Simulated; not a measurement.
In the unnamed program at the r²SCAN+D4 level (PAW), Rh in the fcc (Cu type) structure (Fm-3m) relaxes to a = 3.788 Å. Rh has 12 nearest neighbours from 2.68 Å (cuboctahedral).

Electronic character: metallic (no gap).

An equation-of-state fit gives a bulk modulus of 2920 kbar. The relaxed-ion elastic constants in GPa are C11 = 460, C12 = 208, C44 = 204. The elastic constants imply a Debye temperature near 507 K.

Measured, for comparison: a (Å) 3.794 [static lattice; 0 K; as given in Daniel Mejia-Rodriguez, S. B. Trickey, Physical review. B. (2018), arXiv:1807.09216] against 3.788; B₀ (GPa) 271 [static lattice; 0 K; as given in H. Levämäki, M. P. J. Punkkinen, K. Kokko et al., Physical Review B (2014), arXiv:1402.3671] against 292; C11 (GPa) 413 [temperature not stated; as given in Michael J. Mehl, Dimitrios A. Papaconstantopoulos, Physical review. B, Condensed matter (1996), arXiv:mtrl-th/9602003] against 460. The calculation is for a static lattice.

The cell was relaxed with r²SCAN+D4 under the symmetry of its start. No spin polarisation was allowed. The pairwise dispersion correction was not fitted to metals. As this level gives no gap, shear constants depend on the k-mesh and smearing (Fermi–Dirac, 0.1 eV here). On the denser mesh and wider smearing of the elastic run this cell carries a stress of 0.4 GPa. Spin–orbit coupling is left out wherever it is not named.

Potentials: the earlier of the program's two PAW sets. The files were generated under PBE; for other functionals the program regenerates the frozen cores, and for LDA and PBEsol the local potential too.
